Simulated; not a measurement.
With plane-wave PAW r²SCAN, TiPbO3 in the cubic perovskite structure (Pm-3m) relaxes to a = 3.935 Å. Pb has 12 nearest neighbours from 2.78 Å (cuboctahedral); Ti has 6 nearest neighbours from 1.97 Å (octahedral). Its formation energy from the elements is -2.49 eV/atom, with no fitted shifts.

It is gapped at this level: 1.92 eV (smallest direct gap 1.92 eV). The valence maximum lies at X and the conduction minimum at Γ. HSE06 on the same cell gives 2.72 eV. Gap from r²SCAN with spin–orbit coupling: 1.88 eV. The hole mass is 0.24, 0.76, 0.76 mₑ (principal values).

The bulk modulus is 193 GPa. The relaxed-ion elastic constants in GPa are C11 = 320, C12 = 129, C44 = 109. The elastic constants imply a Debye temperature near 509 K. Perturbation theory gives ε∞ = 7.59. Born charges are Pb +3.87, Ti +7.09, O -3.65 e. The phonon dispersion is unstable, down to 174i cm⁻¹. Without the LO–TO term the highest mode at Γ lies at 485 cm^-1. Bader charges are Pb +1.45, Ti +2.35, O -1.27 e.

Measured, for comparison: a (Å) 3.930 [0 K or low temperature; 0 K; as given in D. I. Bilc, R. Orlando, R. Shaltaf et al., Physical Review B (2008), arXiv:0805.0753] against 3.935. The calculation is for a static lattice.

This is a known high-temperature phase of the composition, computed here at zero pressure and temperature. The cell was relaxed with r²SCAN under the symmetry of its start. The run is not spin-polarised. The references are the lowest solids computed at this level, not always the standard phases (solids in place of the gases). Scalar-relativistic: spin–orbit coupling is off unless named, which matters more the heavier the elements.

Potentials: the later of the program's two PAW sets.
